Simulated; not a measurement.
# C₄H₇N: geometry

Wanted for C₄H₇N: geometry.

Program: an electronic-structure code. Level of theory: the levels named in each step. These are calculated values, not measurements.

### 1 The system as given

Bond lengths: C1–C2 1.523 Å, C2–C3 1.535 Å, C3–C4 1.441 Å, C4–N5 1.143 Å, C1–H6 1.088 Å, C1–H7 1.088 Å, C1–H8 1.087 Å, C2–H9 1.092 Å, C2–H10 1.092 Å, C3–H11 1.094 Å, C3–H12 1.094 Å. Angles (14 of 19 angles, heavy atoms first): C1–C2–C3 111.6°, C2–C3–C4 111.1°, C3–C4–N5 179.3°, C1–C2–H9 109.6°, C1–C2–H10 109.9°, C3–C2–H9 109.1°, C3–C2–H10 108.6°, C2–C1–H6 110.7°, C2–C1–H7 110.4°, C2–C1–H8 110.4°, C2–C3–H11 110.4°, C2–C3–H12 110.2°, C4–C3–H11 108.1°, C4–C3–H12 108.4°.

Coordinates:

```xyz
12

C    -1.8005   -0.5803    0.2197
C    -0.5265   -1.2142   -0.3239
C     0.7260   -0.6217    0.3364
C     0.8767    0.7719    0.0042
N     0.9872    1.8760   -0.2707
H    -1.8929   -0.7597    1.2893
H    -1.7915    0.4945    0.0507
H    -2.6733   -0.9993   -0.2750
H    -0.4704   -1.0579   -1.4034
H    -0.5403   -2.2907   -0.1402
H     1.6215   -1.1511   -0.0016
H     0.6588   -0.7118    1.4247
```

### 2 A rough first relaxation, PBE-D4/def2-SVP

Input file input.yaml:

```yaml
crystal:
  periodic: [false, false, false]
  atoms:
    - { symbol: C, position_ang: [-1.80045, -0.58028, 0.21972] }
    - { symbol: C, position_ang: [-0.5265, -1.21419, -0.32387] }
    - { symbol: C, position_ang: [0.72598, -0.6217, 0.33639] }
    - { symbol: C, position_ang: [0.87671, 0.77189, 0.00421] }
    - { symbol: "N", position_ang: [0.9872, 1.87599, -0.27071] }
    - { symbol: H, position_ang: [-1.89287, -0.75969, 1.28929] }
    - { symbol: H, position_ang: [-1.79152, 0.49445, 0.05068] }
    - { symbol: H, position_ang: [-2.67326, -0.99928, -0.27497] }
    - { symbol: H, position_ang: [-0.47039, -1.05794, -1.40336] }
    - { symbol: H, position_ang: [-0.54032, -2.29066, -0.14022] }
    - { symbol: H, position_ang: [1.62151, -1.15115, -0.00165] }
    - { symbol: H, position_ang: [0.65877, -0.71177, 1.42473] }
basis:
  gaussian: { orbitals: def2-SVP }
hamiltonian:
  xc: pbe
  dispersion: d4
relax:
  f_tol: 0.03
  max_steps: 200
```

The run is started by

```sh
> dft run input.yaml --threads 4 --pin off --max-ram 10240MiB --backend cpu --events-out ev --progress --plain --runs-dir out
```

The runs that follow: Relaxation, PBE0-D4/def2-TZVPP.

What does the calculation give? Wanted: C1–C2 at PBE0-D4/def2-TZVPP; C2–C3 at PBE0-D4/def2-TZVPP; C3–C4 at PBE0-D4/def2-TZVPP.

**Answer**, as computed:

| quantity | value |
| --- | --- |
| C1–C2 at PBE0-D4/def2-TZVPP | 1.517 Å |
| C2–C3 at PBE0-D4/def2-TZVPP | 1.530 Å |
| C3–C4 at PBE0-D4/def2-TZVPP | 1.455 Å |

In words: Measured dipole moment of C4H7N: 4.07 D (NIST CCCBDB Release 22 (SRD 101), experimental dipoles). This calculation gives 4.10 D (+0.7 %). That is PBE0-D4/def2-TZVPP.

**Sources of the measured values.**

NIST CCCBDB Release 22 (SRD 101), experimental dipoles reports, for the gas of C4H7N: dipole moment 4.07 D.

Run times: of two timed runs behind this (inputs of 12 atoms), the shorter took 7.8 s of wall time and the longer 48 s, on 4 threads of Arm Neoverse N1. For example: PBE0-D4/def2-TZVPP relaxation, 48 s. The hosts were shared with other jobs. The program was a development build.
